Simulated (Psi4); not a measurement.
# PBE/aug-cc-pVDZ run of C2H2F2 (vinylidene fluoride)

What is the energy change on altering one bond length of C2H2F2 (vinylidene fluoride) at PBE/aug-cc-pVDZ? 

The results are computed with Psi4 1.11.

1 further run of the same task is left out (set aside as unsound or not needed).

**The experiment to reproduce.**

NIST CCCBDB quotes, for the gas: dipole moment 1.38 D.

The results are compared with them further down.

## Step 1: The system as given

C2H2F2 has 6 atoms, charge 0, and is taken as a singlet. SMILES: `C=C(F)F`. Geometry: relaxed at PBE0-D4/def2-TZVP.

Bond lengths: C1–C2 1.315 Å, C2–F3 1.313 Å, C2–F4 1.313 Å, C1–H5 1.079 Å, C1–H6 1.079 Å. Angles: C1–C2–F3 125.2°, C1–C2–F4 125.2°, F3–C2–F4 109.6°, C2–C1–H5 119.7°, C2–C1–H6 119.7°, H5–C1–H6 120.6°.

## Step 2: A single-point energy at PBE/aug-cc-pVDZ

File c2h2f2.xyz:

```xyz
6
C2H2F2
C     -0.115900     0.471000    -0.544400
C      0.105000    -0.394600     0.420100
F     -0.454900    -0.363600     1.607600
F      0.919200    -1.422100     0.343000
H      0.394200     0.360600    -1.488400
H     -0.805600     1.284800    -0.384200
```

File c2h2f2.py:

```python
import psi4

psi4.set_memory('1600 MB')
psi4.set_num_threads(1)
psi4.core.set_output_file('psi4.out', False)

with open('c2h2f2.xyz') as f:
    atoms = ''.join(f.readlines()[2:])
m = psi4.geometry('0 1\n' + atoms + 'symmetry c1\nno_reorient\nno_com')

psi4.set_options({
    'basis': 'aug-cc-pVDZ',
    'puream': True,
    'e_convergence': 1e-09,
    'd_convergence': 1e-08,
    'scf_type': 'pk',
    'dft_radial_points': 99,
    'dft_spherical_points': 590,
})

E, wfn = psi4.energy('pbe', molecule=m, return_wfn=True)
print(f'total energy {E:.8f} hartree = {E * 27.211386:.5f} eV')
for k, v in sorted(psi4.core.scalar_variables().items()):
    print(f'{k:45s} {v:18.10f}')
```

Run with:

```sh
python c2h2f2.py
```

psi4.out:

```text
[...]
  Running in c1 symmetry.
[...]
  Nuclear repulsion =  118.253191627133290
[...]
  Multiplicity = 1
[...]
  Nalpha       = 16
  Nbeta        = 16
[...]
    Number of basis functions: 110
[...]
   @RKS iter   1:  -276.44180344600670    3.92281e-02   7.68012e-03 DIIS/ADIIS
[...]
   @RKS iter  11:  -276.81706125381487   -6.82121e-12   4.63744e-09 DIIS
[...]
    Orbital Energies [Eh]
    ---------------------
    Doubly Occupied:
       1A    -24.332240     2A    -24.332225     3A    -10.064732
       4A     -9.904457     5A     -1.207851     6A     -1.146712
       7A     -0.720606     8A     -0.592210     9A     -0.537456
      10A     -0.475537    11A     -0.473317    12A     -0.401713
      13A     -0.396463    14A     -0.386871    15A     -0.363300
      16A     -0.238112
[...]
  @RKS Final Energy:  -276.81706125381487
   => Energetics <=
    Nuclear Repulsion Energy =            118.2531916271332904
    One-Electron Energy =                -616.0241971187982699
    Two-Electron Energy =                 253.1347009808612825
    DFT Exchange-Correlation Energy =     -32.1807567430111661
    Empirical Dispersion Energy =           0.0000000000000000
    VV10 Nonlocal Energy =                  0.0000000000000000
    Total Energy =                       -276.8170612538148703
[...]
 Multipole Moments:
 ------------------------------------------------------------------------------------
     Multipole            Electronic (a.u.)      Nuclear  (a.u.)        Total (a.u.)
 ------------------------------------------------------------------------------------
 L = 1.  Multiply by 2.5417464519 to convert [e a0] to [Debye]
 Dipole X            :         -7.0670403            6.9955771           -0.0714632
 Dipole Y            :         26.6746823          -26.3947497            0.2799326
 Dipole Z            :        -28.5387841           28.2268391           -0.3119449
 Magnitude           :                                                    0.4251810
[...]
```

On the terminal:

```text
total energy -276.81706125 hartree = -7532.57591 eV
CURRENT ENERGY                                   -276.8170612538
CURRENT REFERENCE ENERGY                         -276.8170612538
DD SOLVATION ENERGY                                 0.0000000000
DFT FUNCTIONAL TOTAL ENERGY                      -276.8170612538
DFT TOTAL ENERGY                                 -276.8170612538
DFT VV10 ENERGY                                     0.0000000000
DFT XC ENERGY                                     -32.1807567430
GRID ELECTRONS ALPHA                               16.0000000396
GRID ELECTRONS BETA                                16.0000000396
GRID ELECTRONS TOTAL                               32.0000000792
NUCLEAR REPULSION ENERGY                          118.2531916271
ONE-ELECTRON ENERGY                              -616.0241971188
PCM POLARIZATION ENERGY                             0.0000000000
PE ENERGY                                           0.0000000000
SCF ITERATION ENERGY                             -276.8170612538
SCF ITERATIONS                                     11.0000000000
SCF TOTAL ENERGY                                 -276.8170612538
TWO-ELECTRON ENERGY                               253.1347009809
XC GRID RADIAL POINTS                              99.0000000000
XC GRID SPHERICAL POINTS                          590.0000000000
XC GRID TOTAL POINTS                           338724.0000000000
```

Run time: 60 s. Hardware: 1 thread of AMD EPYC (Zen 3), shared host; peak memory 0.55 GiB.

## Step 3: The distorted shape, same level

File job.dat:

```
memory 1.6 GB

molecule m {
  0 1
  C      0.052064     0.461700    -0.900636
  C      0.272964    -0.403900     0.063864
  F     -0.454900    -0.363600     1.607600
  F      1.087164    -1.431400    -0.013236
  H      0.562164     0.351300    -1.844636
  H     -0.637636     1.275500    -0.740436
  units angstrom
  symmetry c1
}

set {
  basis                aug-cc-pVDZ
  puream               true
  e_convergence        1e-09
  d_convergence        1e-08
  scf_type             pk
  dft_radial_points    99
  dft_spherical_points 590
}

energy_value, wavefunction = energy("pbe", return_wfn=True)
oeprop(wavefunction, "QUADRUPOLE", "WIBERG_LOWDIN_INDICES", "MULLIKEN_CHARGES", title="PBE")
```

Run with:

```sh
psi4 -n 1 job.dat job.out
```

job.out:

```text
[...]
  Running in c1 symmetry.
[...]
  Nuclear repulsion =  108.618786124135696
[...]
  Multiplicity = 1
[...]
  Nalpha       = 16
  Nbeta        = 16
[...]
    Number of basis functions: 110
[...]
   @RKS iter   1:  -276.42178097929605   -2.58806e-01   7.41533e-03 DIIS/ADIIS
[...]
   @RKS iter  12:  -276.77190072482438   -6.82121e-12   6.79553e-09 DIIS
[...]
    Orbital Energies [Eh]
    ---------------------
    Doubly Occupied:
       1A    -24.365979     2A    -24.279666     3A    -10.087989
       4A     -9.937584     5A     -1.203784     6A     -1.038071
       7A     -0.743099     8A     -0.593357     9A     -0.496271
      10A     -0.481340    11A     -0.466378    12A     -0.405399
      13A     -0.383042    14A     -0.335939    15A     -0.324844
      16A     -0.267169
[...]
  @RKS Final Energy:  -276.77190072482438
   => Energetics <=
    Nuclear Repulsion Energy =            108.6187861241356956
    One-Electron Energy =                -597.0963210394952512
    Two-Electron Energy =                 243.7276914207184575
    DFT Exchange-Correlation Energy =     -32.0220572301832860
    Empirical Dispersion Energy =           0.0000000000000000
    VV10 Nonlocal Energy =                  0.0000000000000000
    Total Energy =                       -276.7719007248243770
[...]
 Multipole Moments:
 ------------------------------------------------------------------------------------
     Multipole            Electronic (a.u.)      Nuclear  (a.u.)        Total (a.u.)
 ------------------------------------------------------------------------------------
 L = 1.  Multiply by 2.5417464519 to convert [e a0] to [Debye]
 Dipole X            :          0.8776780           -0.6642899            0.2133881
 Dipole Y            :         -2.8797246            3.2125551            0.3328305
 Dipole Z            :          2.8928355           -3.9242321           -1.0313966
 Magnitude           :                                                    1.1045767
 L = 2.  Multiply by 1.3450342976 to convert [e a0^2] to [Debye ang]
 Quadrupole XX       :        -59.4880720           42.4995229          -16.9885491
 Quadrupole XY       :         36.3031007          -36.8392671           -0.5361663
[...]
  Mulliken Charges: (a.u.)
   Center  Symbol    Alpha    Beta     Spin     Total
       1     C     2.61872  2.61872  0.00000  0.76257
       2     C     2.64057  2.64057  0.00000  0.71885
       3     F     4.72748  4.72748  0.00000 -0.45495
       4     F     4.66346  4.66346  0.00000 -0.32692
       5     H     0.68986  0.68986  0.00000 -0.37971
       6     H     0.65992  0.65992  0.00000 -0.31983
   Total alpha = 16.00000, Total beta = 16.00000, Total charge = -0.00000
  Wiberg Bond Indices using Orthogonal Lowdin Orbitals:
[...]
```

It took 63 s on 1 thread of AMD EPYC (Zen 3), shared host; peak memory 0.55 GiB.

## Step 4: What came out

At PBE/aug-cc-pVDZ:

| quantity | value |
| --- | --- |
| first shape: total energy | -276.81706 Eh |
| first shape: dipole moment | 1.08 D |
| first shape: HOMO energy | -6.48 eV |
| first shape: LUMO energy | -0.69 eV |
| first shape: HOMO–LUMO gap | 5.79 eV |
| distorted shape: total energy | -276.77190 Eh |
| distorted shape: dipole moment | 2.81 D |
| distorted shape: HOMO energy | -7.27 eV |
| distorted shape: LUMO energy | -2.83 eV |
| distorted shape: HOMO–LUMO gap | 4.44 eV |
| energy change with the C2–F3 bond stretched from 1.313 to 1.707 Å | 1.229 eV |

**Reading.** With the C2–F3 bond stretched from 1.313 to 1.707 Å the energy rises by 1.23 eV (119 kJ/mol). The first shape isn't relaxed at this level, so the change isn't measured from a minimum. The measured dipole moment is 1.38 D (NIST CCCBDB); the computed value is 0.30 D (22 %) too low. Mulliken charges (distorted shape) run from -0.45 on F3 to +0.76 on C1; in a basis this large or diffuse they mean little.
